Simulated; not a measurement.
ZnS (zinc blende, F-43m), r²SCAN (plane waves, PAW), all energies at zero smearing, with the estimated change up to a 700 eV cutoff added, with one set of potentials and settings (totals compare only within such a set). Cell of 2 atoms (1 S, 1 Zn): -4233.452 eV.

```json
[
 {"element": "S", "reference phase": "P2/c, 32 atoms in the cell", "E (eV/atom)": "-905.8156"},
 {"element": "Zn", "reference phase": "P6_3/mmc, 2 atoms in the cell", "E (eV/atom)": "-3325.6729"}
]
```

Formation energy per atom, worked out: (-4233.452 − 1×(-905.8156) − 1×(-3325.6729))/2 = -0.982 eV/atom (-95 kJ per mol of atoms), at 0 K, without zero-point energy or fitted corrections.

Measured, for comparison: ΔH_f (eV/atom) -1.07 [room temperature; 298 K; as given in Yubo Zhang, Daniil A. Kitchaev, Julia Yang et al., npj Computational Materials (2018), doi:10.1038/s41524-018-0065-z] against -0.98. The calculation is for a static lattice.

Symmetry was held in the r²SCAN relaxation; phonons on a q-mesh show no instability. The references are the lowest solids computed at this level, not always the standard phases.

Potentials: the later of the program's two PAW sets.
